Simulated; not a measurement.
# Hydrogen fluoride (HF): one species, many methods

How much do the methods differ for hydrogen fluoride (HF)? The plan is to run it at one geometry with functionals of several rungs and with coupled cluster. The yardstick is the atomisation energy at the CCSD(T) limit.

Method: functionals in def2-TZVPP, the program's frozen cores in correlated methods; program: unnamed code, Gaussian basis.

Plan: LDA (SPW92), PBE-D4, revPBE-D4, BLYP-D4, r2SCAN-D4, B97M-V, PBE0-D4, B3LYP-D4, r2SCANh-D4, r2SCAN0-D4, HSE06-D4, BHLYP-D4, CAM-B3LYP-D4, LC-ωPBE, ωB97X-V, ωB97M-V, B2PLYP, PBE-QIDH; CCSD(T)/def2-SVP; CCSD(T)/def2-TZVPP; CCSD(T)/def2-QZVPP; extrapolation to the limit; RPA on PBE.

**The experiment to reproduce.**

Active Thermochemical Tables 1.112 reports, for the gas of FH at 298.15 K: enthalpy of formation -272.711 ± 0.057 kJ/mol.

The results are compared with them further down.

## 1. Structure used throughout

The geometry comes from an earlier relaxation with PBE0-D4 in a triple-zeta def2 set; it is a stationary point.

2 atoms, charge 0, spin multiplicity 1.

Atoms are counted from 1 here; the program's logs count them from 0.

Bond lengths: F1–H2 0.920 Å.

## 2. LDA

This LDA is Slater exchange with PW92 correlation.

File in.yaml:

```yaml
crystal:
  periodic: [false, false, false]
  atoms:
    - {symbol: F, position_ang: [-0.390046, 0.144557, -0.196350]}
    - {symbol: H, position_ang: [0.390046, -0.144557, 0.196350]}
basis:
  gaussian: {orbitals: def2-TZVPP}
hamiltonian: {xc: lda}
output: {orbitals: {seedname: orbitals}}
```

Standard output:

```text
Functional definition: SPW92
  name "SPW92"
  cite "Dirac, Proc. Camb. Phil. Soc. 26, 376 (1930) doi:10.1017/S0305004100016108"
  cite "Slater, Phys. Rev. 81, 385 (1951) doi:10.1103/PhysRev.81.385"
  cite "Perdew & Wang, Phys. Rev. B 45, 13244 (1992) doi:10.1103/PhysRevB.45.13244"
  exchange = slater_x
  correlation = pw_c
215 factors; their error is unknown
mean field evaluation 1: about -2715.1986 eV, gradient 3.4e1 eV
mean field evaluation 2: about -2710.9254 eV, gradient 6.7e1 eV
mean field evaluation 4: about -2716.7673 eV, gradient 4.0e-1 eV
mean field evaluation 8: about -2716.7665 eV, gradient 1.4e-3 eV
mean field -2716.76646084 eV, -99.8393259455 hartree, gradient 3.5e-5 eV, S^2 0.000000; 0 other end points of the search recorded, 0 dependent functions left out
reference -2716.76647192 eV, -99.8393263528 hartree; 5, 5 occupied and 40, 40 virtual orbitals, 215 factors
Total energy: -2716.76647192 eV, -99.8393263528 hartree
```

Wall time 0.15 s (2 threads, shared host).

With the free atoms at this level, -2709.784 eV in sum, the atomisation energy is 161.0 kcal/mol. HOMO -9.57 eV, LUMO -0.11 eV.

## 3. PBE-D4 (GGA)

in.yaml, as its differences from that of step 2:

```diff
@@ -7,3 +7,3 @@
   gaussian: {orbitals: def2-TZVPP}
-hamiltonian: {xc: lda}
-output: {orbitals: {seedname: orbitals}}
+hamiltonian: {xc: pbe, dispersion: d4}
+output: {forces: true, orbitals: {seedname: orbitals}}
```

Standard output, shortened:

```text
Functional definition: PBE
  name "PBE"
  cite "Perdew, Burke & Ernzerhof, Phys. Rev. Lett. 77, 3865 (1996) doi:10.1103/PhysRevLett.77.3865"
  parent pbe
[...]
215 factors; their error is unknown
[...]
mean field -2731.84354356 eV, -100.3933985158 hartree, gradient 6.1e-5 eV, S^2 0.000000; 0 other end points of the search recorded, 0 dependent functions left out
[...]
reference -2731.84355567 eV, -100.3933989606 hartree; 5, 5 occupied and 40, 40 virtual orbitals, 215 factors
Total energy: -2731.84544952 eV, -100.3934685585 hartree
Atom 0 at    -0.390046     0.144557    -0.196350 Å, force    -0.491860     0.182291    -0.247603 eV/Å
Atom 1 at     0.390046    -0.144557     0.196350 Å, force     0.491860    -0.182291     0.247603 eV/Å
Dipole moment:     0.317826    -0.117791     0.159994 e Å
```

Wall time 0.2 s (2 threads, shared host).

Atomisation energy: 141.0 kcal/mol (free atoms -2725.730 eV, run apart). HOMO -9.38 eV, LUMO -0.08 eV.

## 4. revPBE-D4 (GGA)

in.yaml, as its differences from that of step 3:

```diff
@@ -7,3 +7,3 @@
   gaussian: {orbitals: def2-TZVPP}
-hamiltonian: {xc: pbe, dispersion: d4}
-output: {forces: true, orbitals: {seedname: orbitals}}
+hamiltonian: {xc: {name: revPBE}, dispersion: d4}
+output: {orbitals: {seedname: orbitals}}
```

Standard output:

```text
Functional definition: revPBE
  name "revPBE"
  cite "Zhang & Yang, Phys. Rev. Lett. 80, 890 (1998) doi:10.1103/PhysRevLett.80.890"
  cite "Perdew, Burke & Ernzerhof, Phys. Rev. Lett. 77, 3865 (1996) doi:10.1103/PhysRevLett.77.3865"
  parameter kappa = 1.245
  parameter beta = 0.06672455060314922
  exchange = pbe_x(kappa = kappa, mu = beta*pi^2/3)
  correlation = pbe_c(beta = beta)
215 factors; their error is unknown
mean field evaluation 1: about -2731.9757 eV, gradient 3.5e1 eV
mean field evaluation 2: about -2727.8640 eV, gradient 6.6e1 eV
mean field evaluation 4: about -2733.5873 eV, gradient 3.6e-1 eV
mean field evaluation 8: about -2733.5863 eV, gradient 1.4e-3 eV
mean field -2733.58634134 eV, -100.4574451528 hartree, gradient 5.1e-5 eV, S^2 0.000000; 0 other end points of the search recorded, 0 dependent functions left out
reference -2733.58635656 eV, -100.4574457120 hartree; 5, 5 occupied and 40, 40 virtual orbitals, 215 factors
Total energy: -2733.59577863 eV, -100.4577919668 hartree
```

It took 0.15 s on 2 threads, shared host.

With the free atoms at this level, -2727.642 eV in sum, the atomisation energy is 137.3 kcal/mol. HOMO -9.31 eV, LUMO -0.09 eV.

## 5. BLYP-D4 (GGA)

in.yaml, as its differences from that of step 4:

```diff
@@ -7,3 +7,3 @@
   gaussian: {orbitals: def2-TZVPP}
-hamiltonian: {xc: {name: revPBE}, dispersion: d4}
+hamiltonian: {xc: {name: BLYP}, dispersion: d4}
 output: {orbitals: {seedname: orbitals}}
```

Standard output:

```text
Functional definition: BLYP
  name "BLYP"
  cite "Becke, Phys. Rev. A 38, 3098 (1988) doi:10.1103/PhysRevA.38.3098"
  cite "Lee, Yang & Parr, Phys. Rev. B 37, 785 (1988) doi:10.1103/PhysRevB.37.785"
  parameter beta = 0.0042
  parameter a = 0.04918
  parameter b = 0.132
  parameter c = 0.2533
  parameter d = 0.349
  exchange = b88_x(beta = beta)
  correlation = lyp_c(a = a, b = b, c = c, d = d)
215 factors; their error is unknown
mean field evaluation 1: about -2732.4155 eV, gradient 3.7e1 eV
mean field evaluation 2: about -2727.1017 eV, gradient 7.3e1 eV
mean field evaluation 4: about -2734.2388 eV, gradient 4.1e-1 eV
mean field evaluation 8: about -2734.2379 eV, gradient 1.3e-3 eV
mean field -2734.23788018 eV, -100.4813887635 hartree, gradient 3.9e-5 eV, S^2 0.000000; 0 other end points of the search recorded, 0 dependent functions left out
reference -2734.23800378 eV, -100.4813933058 hartree; 5, 5 occupied and 40, 40 virtual orbitals, 215 factors
Total energy: -2734.24258570 eV, -100.4815616882 hartree
```

Run time: 0.15 s. Hardware: 2 threads, shared host.

With the free atoms at this level, -2728.170 eV in sum, the atomisation energy is 140.0 kcal/mol. HOMO -9.35 eV, LUMO -0.29 eV.

## 6. r2SCAN-D4 (meta-GGA)

in.yaml, as its differences from that of step 5:

```diff
@@ -7,3 +7,3 @@
   gaussian: {orbitals: def2-TZVPP}
-hamiltonian: {xc: {name: BLYP}, dispersion: d4}
-output: {orbitals: {seedname: orbitals}}
+hamiltonian: {xc: r2scan, dispersion: d4}
+output: {forces: true, orbitals: {seedname: orbitals}}
```

Standard output, shortened:

```text
Functional definition: r2SCAN
  name "r2SCAN"
  cite "Furness, Kaplan, Ning, Perdew & Sun, J. Phys. Chem. Lett. 11, 8208 (2020) doi:10.1021/acs.jpclett.0c02405"
  cite "Furness, Kaplan, Ning, Perdew & Sun, J. Phys. Chem. Lett. 11, 9248 (2020) doi:10.1021/acs.jpclett.0c03077"
  parent r2scan
[...]
215 factors; their error is unknown
[...]
mean field -2733.29261457 eV, -100.4466508931 hartree, gradient 2.2e-6 eV, S^2 0.000000; 0 other end points of the search recorded, 0 dependent functions left out
[...]
reference -2733.29261775 eV, -100.4466510100 hartree; 5, 5 occupied and 40, 40 virtual orbitals, 215 factors
Total energy: -2733.29307528 eV, -100.4466678238 hartree
Atom 0 at    -0.390046     0.144557    -0.196350 Å, force    -0.044985     0.016672    -0.022646 eV/Å
Atom 1 at     0.390046    -0.144557     0.196350 Å, force     0.044985    -0.016672     0.022646 eV/Å
Dipole moment:     0.323981    -0.120072     0.163093 e Å
```

It took 0.5 s on 2 threads, shared host.

With the free atoms at this level, -2727.331 eV in sum, the atomisation energy is 137.5 kcal/mol. HOMO -9.93 eV, LUMO 0.90 eV.

## 7. B97M-V (meta-GGA)

in.yaml, as its differences from that of step 6:

```diff
@@ -7,3 +7,3 @@
   gaussian: {orbitals: def2-TZVPP}
-hamiltonian: {xc: r2scan, dispersion: d4}
-output: {forces: true, orbitals: {seedname: orbitals}}
+hamiltonian: {xc: {name: B97M-V}}
+output: {orbitals: {seedname: orbitals}}
```

Standard output, shortened:

```text
Functional definition: B97M-V
  name "B97M-V"
  cite "Mardirossian & Head-Gordon, J. Chem. Phys. 142, 074111 (2015) doi:10.1063/1.4907719"
  cite "Becke, J. Chem. Phys. 107, 8554 (1997) doi:10.1063/1.475007"
  cite "Vydrov & Van Voorhis, J. Chem. Phys. 133, 244103 (2010) doi:10.1063/1.3521275"
  # Of w^i u^j: cxij and so on, Table III.
[...]
  gx(w, u) = cx00 + cx01*u + cx02*u^2 + (cx10 + cx11*u)*w
  gss(w, u) = css00 + css02*u^2 + css10*w + (css32*w^3 + css42*w^4)*u^2
  gos(w, u) = cos00 + cos01*u + cos03*u^3 + cos10*w + cos32*w^3*u^2
[...]
      + integral(e_c_pw_mod_opposite_spin*gos(b97_w_opposite, b97_u_opposite)) + vv10(b, c)
215 factors; their error is unknown
[...]
mean field -2733.38839229 eV, -100.4501706595 hartree, gradient 2.3e-5 eV, S^2 0.000000; 0 other end points of the search recorded, 0 dependent functions left out
reference -2733.38841000 eV, -100.4501713104 hartree; 5, 5 occupied and 40, 40 virtual orbitals, 215 factors
Total energy: -2733.38841000 eV, -100.4501713104 hartree
```

Wall time 0.45 s (2 threads, shared host).

With the free atoms at this level, -2727.460 eV in sum, the atomisation energy is 136.7 kcal/mol. HOMO -10.07 eV, LUMO 0.32 eV.

## 8. PBE0-D4 (hybrid)

in.yaml, as its differences from that of step 7:

```diff
@@ -7,3 +7,3 @@
   gaussian: {orbitals: def2-TZVPP}
-hamiltonian: {xc: {name: B97M-V}}
+hamiltonian: {xc: pbe0, dispersion: d4}
 output: {orbitals: {seedname: orbitals}}
```

Standard output:

```text
Functional definition: PBE0
  name "PBE0"
  cite "Adamo & Barone, J. Chem. Phys. 110, 6158 (1999) doi:10.1063/1.478522"
  cite "Perdew, Burke & Ernzerhof, Phys. Rev. Lett. 77, 3865 (1996) doi:10.1103/PhysRevLett.77.3865"
  parent pbe
  parameter a = 0.25
  parameter kappa = 0.804
  parameter beta = 0.06672455060314922
  exchange = (1 - a)*pbe_x(kappa = kappa, mu = beta*pi^2/3) + a*exact_x
  correlation = pbe_c(beta = beta)
215 factors; their error is unknown
mean field evaluation 1: about -2730.4890 eV, gradient 3.2e1 eV
mean field evaluation 2: about -2729.1973 eV, gradient 4.6e1 eV
mean field evaluation 4: about -2731.8468 eV, gradient 1.0e-1 eV
mean field evaluation 8: about -2731.8611 eV, gradient 6.3e-3 eV
mean field -2731.86112888 eV, -100.3940447643 hartree, gradient 4.0e-5 eV, S^2 0.000000; 0 other end points of the search recorded, 0 dependent functions left out
reference -2731.86113759 eV, -100.3940450845 hartree; 5, 5 occupied and 40, 40 virtual orbitals, 215 factors
Total energy: -2731.86265086 eV, -100.3941006960 hartree
```

Wall time 0.15 s (2 threads, shared host).

Atomisation energy: 136.1 kcal/mol (free atoms -2725.961 eV, run apart). HOMO -11.65 eV, LUMO 0.84 eV.

## 9. B3LYP-D4 (hybrid)

B3LYP here takes the VWN-RPA correlation.

in.yaml, as its differences from that of step 8:

```diff
@@ -7,3 +7,3 @@
   gaussian: {orbitals: def2-TZVPP}
-hamiltonian: {xc: pbe0, dispersion: d4}
-output: {orbitals: {seedname: orbitals}}
+hamiltonian: {xc: {name: B3LYP}, dispersion: d4}
+output: {forces: true, orbitals: {seedname: orbitals}}
```

Standard output, shortened:

```text
Functional definition: B3LYP
  name "B3LYP"
  cite "Stephens, Devlin, Chabalowski & Frisch, J. Phys. Chem. 98, 11623 (1994) doi:10.1021/j100096a001"
  cite "Becke, Phys. Rev. A 38, 3098 (1988) doi:10.1103/PhysRevA.38.3098"
  cite "Lee, Yang & Parr, Phys. Rev. B 37, 785 (1988) doi:10.1103/PhysRevB.37.785"
  cite "Vosko, Wilk & Nusair, Can. J. Phys. 58, 1200 (1980) doi:10.1139/p80-159"
[...]
215 factors; their error is unknown
[...]
mean field -2734.54624988 eV, -100.4927211411 hartree, gradient 3.0e-6 eV, S^2 0.000000; 0 other end points of the search recorded, 0 dependent functions left out
[...]
reference -2734.54634071 eV, -100.4927244792 hartree; 5, 5 occupied and 40, 40 virtual orbitals, 215 factors
Total energy: -2734.54933038 eV, -100.4928343472 hartree
Atom 0 at    -0.390046     0.144557    -0.196350 Å, force    -0.106003     0.039286    -0.053362 eV/Å
Atom 1 at     0.390046    -0.144557     0.196350 Å, force     0.106003    -0.039286     0.053362 eV/Å
Dipole moment:     0.326518    -0.121012     0.164370 e Å
```

It took 0.25 s on 2 threads, shared host.

With the free atoms at this level, -2728.548 eV in sum, the atomisation energy is 138.4 kcal/mol. HOMO -11.34 eV, LUMO 0.32 eV.

## 10. r2SCANh-D4 (hybrid)

in.yaml, as its differences from that of step 9:

```diff
@@ -7,3 +7,3 @@
   gaussian: {orbitals: def2-TZVPP}
-hamiltonian: {xc: {name: B3LYP}, dispersion: d4}
-output: {forces: true, orbitals: {seedname: orbitals}}
+hamiltonian: {xc: {name: r2SCANh}, dispersion: d4}
+output: {orbitals: {seedname: orbitals}}
```

Standard output, shortened:

```text
Functional definition: r2SCANh
  name "r2SCANh"
  cite "Bursch, Neugebauer, Ehlert & Grimme, J. Chem. Phys. 156, 134105 (2022) doi:10.1063/5.0086040"
  cite "Furness, Kaplan, Ning, Perdew & Sun, J. Phys. Chem. Lett. 11, 8208 (2020) doi:10.1021/acs.jpclett.0c02405"
  cite "Furness, Kaplan, Ning, Perdew & Sun, J. Phys. Chem. Lett. 11, 9248 (2020) doi:10.1021/acs.jpclett.0c03077"
  parent r2scan
[...]
215 factors; their error is unknown
[...]
mean field -2733.15173169 eV, -100.4414735427 hartree, gradient 7.2e-5 eV, S^2 0.000000; 0 other end points of the search recorded, 0 dependent functions left out
reference -2733.15173457 eV, -100.4414736488 hartree; 5, 5 occupied and 40, 40 virtual orbitals, 215 factors
Total energy: -2733.15219580 eV, -100.4414905987 hartree
```

Run time: 0.45 s. Hardware: 2 threads, shared host.

Atomisation energy: 136.0 kcal/mol (free atoms -2727.256 eV, run apart). HOMO -10.78 eV, LUMO 1.15 eV.

## 11. r2SCAN0-D4 (hybrid)

in.yaml, as its differences from that of step 10:

```diff
@@ -7,3 +7,3 @@
   gaussian: {orbitals: def2-TZVPP}
-hamiltonian: {xc: {name: r2SCANh}, dispersion: d4}
+hamiltonian: {xc: {name: r2SCAN0}, dispersion: d4}
 output: {orbitals: {seedname: orbitals}}
```

Standard output, shortened:

```text
Functional definition: r2SCAN0
  name "r2SCAN0"
  cite "Bursch, Neugebauer, Ehlert & Grimme, J. Chem. Phys. 156, 134105 (2022) doi:10.1063/5.0086040"
  cite "Furness, Kaplan, Ning, Perdew & Sun, J. Phys. Chem. Lett. 11, 8208 (2020) doi:10.1021/acs.jpclett.0c02405"
  cite "Furness, Kaplan, Ning, Perdew & Sun, J. Phys. Chem. Lett. 11, 9248 (2020) doi:10.1021/acs.jpclett.0c03077"
  parent r2scan
[...]
215 factors; their error is unknown
[...]
mean field -2732.94549636 eV, -100.4338945344 hartree, gradient 6.6e-5 eV, S^2 0.000000; 0 other end points of the search recorded, 0 dependent functions left out
reference -2732.94549883 eV, -100.4338946249 hartree; 5, 5 occupied and 40, 40 virtual orbitals, 215 factors
Total energy: -2732.94600079 eV, -100.4339130717 hartree
```

Wall time 0.45 s (2 threads, shared host).

Atomisation energy: 133.7 kcal/mol (free atoms -2727.147 eV, run apart). HOMO -12.05 eV, LUMO 1.51 eV.

## 12. HSE06-D4 (hybrid)

HSE06 is the plane-wave form, built on full-range PBE exchange.

in.yaml, as its differences from that of step 11:

```diff
@@ -7,3 +7,3 @@
   gaussian: {orbitals: def2-TZVPP}
-hamiltonian: {xc: {name: r2SCAN0}, dispersion: d4}
+hamiltonian: {xc: hse06, dispersion: d4}
 output: {orbitals: {seedname: orbitals}}
```

Standard output, shortened:

```text
Functional definition: HSE06
  name "HSE06"
  cite "Heyd, Scuseria & Ernzerhof, J. Chem. Phys. 118, 8207 (2003) doi:10.1063/1.1564060"
  cite "Krukau, Vydrov, Izmaylov & Scuseria, J. Chem. Phys. 125, 224106 (2006) doi:10.1063/1.2404663"
  cite "Heyd & Scuseria, J. Chem. Phys. 120, 7274 (2004) doi:10.1063/1.1668634"
  cite "Ernzerhof & Perdew, J. Chem. Phys. 109, 3313 (1998) doi:10.1063/1.476928"
  cite "Perdew, Burke & Ernzerhof, Phys. Rev. Lett. 77, 3865 (1996) doi:10.1103/PhysRevLett.77.3865"
  parent pbe
[...]
  # The whole range is PBE's own exchange, as in plane waves. The composition of these papers is wPBEh.
[...]
215 factors; their error is unknown
24 factors; integrals over basis functions are off by at most 1.2e-6 eV
[...]
mean field -2731.75038952 eV, -100.3899751679 hartree, gradient 1.7e-5 eV, S^2 0.000000; 0 other end points of the search recorded, 0 dependent functions left out
reference -2731.75040111 eV, -100.3899755939 hartree; 5, 5 occupied and 40, 40 virtual orbitals, 215 factors
Total energy: -2731.75175844 eV, -100.3900254750 hartree
```

Run time: 0.25 s. Hardware: 2 threads, shared host.

With the free atoms at this level, -2725.842 eV in sum, the atomisation energy is 136.3 kcal/mol. HOMO -11.23 eV, LUMO 0.48 eV.

## 13. BHLYP-D4 (hybrid)

in.yaml, as its differences from that of step 12:

```diff
@@ -7,3 +7,3 @@
   gaussian: {orbitals: def2-TZVPP}
-hamiltonian: {xc: hse06, dispersion: d4}
+hamiltonian: {xc: {name: BHLYP}, dispersion: d4}
 output: {orbitals: {seedname: orbitals}}
```

Standard output:

```text
Functional definition: BHLYP
  name "BHLYP"
  cite "Becke, J. Chem. Phys. 98, 1372 (1993) doi:10.1063/1.464304"
  cite "Becke, Phys. Rev. A 38, 3098 (1988) doi:10.1103/PhysRevA.38.3098"
  cite "Lee, Yang & Parr, Phys. Rev. B 37, 785 (1988) doi:10.1103/PhysRevB.37.785"
  parameter a = 0.5
  exchange = (1 - a)*b88_x + a*exact_x
  correlation = lyp_c
234 factors; their error is unknown
mean field evaluation 1: about -2732.1543 eV, gradient 3.0e1 eV
mean field evaluation 2: about -2731.9830 eV, gradient 3.4e1 eV
mean field evaluation 4: about -2733.4030 eV, gradient 1.6e-1 eV
mean field evaluation 8: about -2733.4332 eV, gradient 2.3e-3 eV
mean field -2733.43318571 eV, -100.4518167872 hartree, gradient 1.2e-5 eV, S^2 0.000000; 0 other end points of the search recorded, 0 dependent functions left out
reference -2733.43324624 eV, -100.4518190116 hartree; 5, 5 occupied and 40, 40 virtual orbitals, 234 factors
Total energy: -2733.43497418 eV, -100.4518825122 hartree
```

It took 0.2 s on 2 threads, shared host.

Atomisation energy: 130.9 kcal/mol (free atoms -2727.757 eV, run apart). HOMO -13.92 eV, LUMO 1.35 eV.

## 14. CAM-B3LYP-D4 (range-separated)

in.yaml, as its differences from that of step 13:

```diff
@@ -7,3 +7,3 @@
   gaussian: {orbitals: def2-TZVPP}
-hamiltonian: {xc: {name: BHLYP}, dispersion: d4}
+hamiltonian: {xc: {name: CAM-B3LYP}, dispersion: d4}
 output: {orbitals: {seedname: orbitals}}
```

Standard output, shortened:

```text
Functional definition: CAM-B3LYP
  name "CAM-B3LYP"
  cite "Yanai, Tew & Handy, Chem. Phys. Lett. 393, 51 (2004) doi:10.1016/j.cplett.2004.06.011"
  cite "Iikura, Tsuneda, Yanai & Hirao, J. Chem. Phys. 115, 3540 (2001) doi:10.1063/1.1383587"
  cite "Becke, Phys. Rev. A 38, 3098 (1988) doi:10.1103/PhysRevA.38.3098"
  cite "Lee, Yang & Parr, Phys. Rev. B 37, 785 (1988) doi:10.1103/PhysRevB.37.785"
  cite "Vosko, Wilk & Nusair, Can. J. Phys. 58, 1200 (1980) doi:10.1139/p80-159"
[...]
  # Exact exchange under (alpha + beta erf(omega r))/r, Becke's under what is left of 1/r.
[...]
215 factors; their error is unknown
48 factors; integrals over basis functions are off by at most 4.9e-5 eV
[...]
mean field -2733.85902239 eV, -100.4674659965 hartree, gradient 6.3e-5 eV, S^2 0.000000; 0 other end points of the search recorded, 0 dependent functions left out
reference -2733.85906651 eV, -100.4674676182 hartree; 5, 5 occupied and 40, 40 virtual orbitals, 215 factors
Total energy: -2733.86050681 eV, -100.4675205482 hartree
```

Wall time 0.2 s (2 threads, shared host).

Atomisation energy: 139.2 kcal/mol (free atoms -2727.823 eV, run apart). HOMO -13.29 eV, LUMO 1.50 eV.

## 15. LC-ωPBE-D4 (range-separated)

The program lends it the D4 damping of PBE0, so the term is taken off below.

in.yaml, as its differences from that of step 14:

```diff
@@ -7,3 +7,3 @@
   gaussian: {orbitals: def2-TZVPP}
-hamiltonian: {xc: {name: CAM-B3LYP}, dispersion: d4}
+hamiltonian: {xc: {name: LC-wPBE}, dispersion: d4}
 output: {orbitals: {seedname: orbitals}}
```

Standard output, shortened:

```text
WARN the engine holds no damping parameters fitted to this dispersion correction and functional, so the run takes those fitted to pbe0 (hamiltonian.dispersion, under Limitations)
Functional definition: LC-wPBE
  name "LC-wPBE"
  cite "Vydrov & Scuseria, J. Chem. Phys. 125, 234109 (2006) doi:10.1063/1.2409292"
  cite "Heyd & Scuseria, J. Chem. Phys. 120, 7274 (2004) doi:10.1063/1.1668634"
  cite "Ernzerhof & Perdew, J. Chem. Phys. 109, 3313 (1998) doi:10.1063/1.476928"
  cite "Perdew, Burke & Ernzerhof, Phys. Rev. Lett. 77, 3865 (1996) doi:10.1103/PhysRevLett.77.3865"
  parent pbe
[...]
215 factors; their error is unknown
65 factors; integrals over basis functions are off by at most 3.5e-5 eV
[...]
mean field -2733.12295859 eV, -100.4404161510 hartree, gradient 6.5e-5 eV, S^2 0.000000; 0 other end points of the search recorded, 0 dependent functions left out
reference -2733.12295859 eV, -100.4404161510 hartree; 5, 5 occupied and 40, 40 virtual orbitals, 215 factors
Total energy: -2733.12447186 eV, -100.4404717625 hartree
```

Wall time 0.25 s (2 threads, shared host).

Atomisation energy: 137.8 kcal/mol (free atoms -2727.147 eV, run apart). HOMO -14.59 eV, LUMO 2.93 eV.

## 16. ωB97X-V (range-separated)

in.yaml, as its differences from that of step 15:

```diff
@@ -7,3 +7,3 @@
   gaussian: {orbitals: def2-TZVPP}
-hamiltonian: {xc: {name: LC-wPBE}, dispersion: d4}
+hamiltonian: {xc: {name: wB97X-V}}
 output: {orbitals: {seedname: orbitals}}
```

Standard output, shortened:

```text
Functional definition: wB97X-V
  name "wB97X-V"
  cite "Mardirossian & Head-Gordon, Phys. Chem. Chem. Phys. 16, 9904 (2014) doi:10.1039/C3CP54374A"
  cite "Becke, J. Chem. Phys. 107, 8554 (1997) doi:10.1063/1.475007"
  cite "Vydrov & Van Voorhis, J. Chem. Phys. 133, 244103 (2010) doi:10.1063/1.3521275"
[...]
      + integral(e_c_pw_opposite_spin*poly(b97_u_opposite, cos0, cos1)) + vv10(b, c)
215 factors; their error is unknown
48 factors; integrals over basis functions are off by at most 2.2e-5 eV
[...]
mean field -2733.49560531 eV, -100.4541106653 hartree, gradient 1.0e-5 eV, S^2 0.000000; 0 other end points of the search recorded, 0 dependent functions left out
reference -2733.49560472 eV, -100.4541106436 hartree; 5, 5 occupied and 40, 40 virtual orbitals, 215 factors
Total energy: -2733.49560472 eV, -100.4541106436 hartree
```

It took 0.4 s on 2 threads, shared host.

With the free atoms at this level, -2727.524 eV in sum, the atomisation energy is 137.7 kcal/mol. HOMO -14.28 eV, LUMO 2.80 eV.

[end of part 1 of 2]
